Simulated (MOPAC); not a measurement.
Input for MOPAC: PM6 on B2, 2S+1 = 5, a spin state set in the input, which need not be the lowest, a point of a bond scan (R = 1.412 Å).

```
PM6 1SCF PRECISE CHARGE=0 UHF MS=2 THREADS=1
B2

B      0.00000000 1     0.00000000 1     0.00000000 1
B      0.00000000 1     0.00000000 1     1.41192000 1
```

It printed:

```
*******************************************************************************
 **                                                                           **
 **                              MOPAC v23.2.5                                **
 **                                                                           **
 *******************************************************************************
 ** MOPAC's Digital Object Identifier: https://doi.org/10.5281/zenodo.6511958 **
 **                                                                           **
 ** Please cite the open-source release paper for use of this MOPAC version:  **
 ** J. E. Moussa and J. J. P. Stewart (2026)                                  **
 ** MOPAC: An open-source semiempirical molecular orbital program             **
 ** J. Open Source Softw., 11(119), 8025, https://doi.org/10.21105/joss.08025 **
 *******************************************************************************

                              PM6 CALCULATION RESULTS

 *******************************************************************************
 *  PM6        - The PM6 Hamiltonian to be used
 *  UHF        - UNRESTRICTED HARTREE-FOCK CALCULATION
 *
 *
 *
 *                 CHARGE ON SYSTEM = 0
 *
 *
 *
 *  MS=        - IN MECI, MAGNETIC COMPONENT OF SPIN =  2.0
 *  PRECISE    - TIGHTER CRITERIA TO BE USED
 *  1SCF       - DO 1 SCF AND THEN STOP
 *  THREADS=1  - MULTI-THREADING NOT USED
 *  T=         - A TIME OF 172800.0 SECONDS REQUESTED
 *  DUMP=N     - RESTART FILE WRITTEN EVERY 7200.0 SECONDS REQUESTED
 *******************************************************************************
PM6 1SCF PRECISE CHARGE=0 UHF MS=2 THREADS=1
 B2

   ATOM   CHEMICAL          X               Y               Z
  NUMBER   SYMBOL      (ANGSTROMS)     (ANGSTROMS)     (ANGSTROMS)

     1       B          0.00000000  *   0.00000000  *   0.00000000  *
     2       B          0.00000000  *   0.00000000  *   1.41192000  *



          CARTESIAN COORDINATES

    NO.       ATOM           X           Y           Z

     1         B          0.0000      0.0000      0.0000
     2         B          0.0000      0.0000      1.4119

 General Reference for PM6:
 "Optimization of Parameters for Semiempirical Methods V: Modification of NDDO Approximations
 and Application to 70 Elements", J. J. P. Stewart, J. Mol. Mod., 13, 1173-1213 (2007)
 URL: https://link.springer.com/article/10.1007/s00894-007-0233-4

           Empirical Formula: B2  =     2 atoms



      MOLECULAR POINT GROUP   :   D*h


          UHF CALCULATION, NO. OF ALPHA ELECTRONS =    5
                           NO. OF BETA  ELECTRONS =    1

 -------------------------------------------------------------------------------
 PM6 1SCF PRECISE CHARGE=0 UHF MS=2 THREADS=1
 B2



     1SCF WAS SPECIFIED, SO BFGS WAS NOT USED
     SCF FIELD WAS ACHIEVED


                              PM6 CALCULATION
                                                       MOPAC v23.2.5 Linux




          FINAL HEAT OF FORMATION =        216.88755 KCAL/MOL =     907.45751 KJ/MOL


          COSMO AREA              =         70.77 SQUARE ANGSTROMS
          COSMO VOLUME            =         54.01 CUBIC ANGSTROMS

          IONIZATION POTENTIAL    =          8.501696 EV
          ALPHA SOMO LUMO (EV)    =         -8.502  0.454
          BETA  SOMO LUMO (EV)    =        -14.658 -2.323
          NO. OF ALPHA ELECTRONS  =          5
          NO. OF BETA  ELECTRONS  =          1
          MOLECULAR WEIGHT        =         21.6200         POINT GROUP:  D*h

          MOLECULAR DIMENSIONS (Angstroms)

            Atom       Atom       Distance
            B     2    B     1     1.41192
            B     2    B     1     0.00000
            B     1    B     2     0.00000


          SCF CALCULATIONS        =          1





   ATOM   CHEMICAL          X               Y               Z
  NUMBER   SYMBOL      (ANGSTROMS)     (ANGSTROMS)     (ANGSTROMS)

     1       B          0.00000000  *   0.00000000  *   0.00000000  *
     2       B          0.00000000  *   0.00000000  *   1.41192000  *

                             CARTESIAN COORDINATES

   1    B        0.000000000     0.000000000     0.000000000
   2    B        0.000000000     0.000000000     1.411920000


           Empirical Formula: B2  =     2 atoms



      MOLECULAR POINT GROUP   :   D*h


          ALPHA EIGENVALUES
 -17.25970 -11.73642  -8.69135  -8.69135  -8.50170   0.45448   0.45448   2.29357


           BETA EIGENVALUES
 -14.65810  -2.32310  -0.53688  -0.53688   0.71950   2.81324   2.81324   3.50763


              NET ATOMIC CHARGES AND DIPOLE CONTRIBUTIONS

  ATOM NO.   TYPE          CHARGE      No. of ELECS.   s-Pop       p-Pop
    1          B          -0.000000        3.0000     1.29761     1.70239
    2          B           0.000000        3.0000     1.29761     1.70239
 DIPOLE           X         Y         Z       TOTAL
 POINT-CHG.     0.000     0.000     0.000     0.000
 HYBRID        -0.000     0.000    -0.000     0.000
 SUM           -0.000     0.000     0.000     0.000


          ATOMIC ORBITAL ELECTRON POPULATIONS

     Atom    s        px        py        pz
    1  B   1.29761   0.50000   0.50000   0.70239
    2  B   1.29761   0.50000   0.50000   0.70239


                    (SZ)    =    2.000000
                    (S**2)  =    6.000000


          ATOMIC ORBITAL SPIN POPULATIONS

    Atom   Total    s     px     py     pz
         Atomic
    1  B  2.0000  0.502  0.500  0.500  0.498
    2  B  2.0000  0.502  0.500  0.500  0.498

 **********************
 *                    *
 * JOB ENDED NORMALLY *
 *                    *
 **********************




 == MOPAC DONE ==
```

The run finished.

Cost: about 0.04 core-seconds (a rough figure).
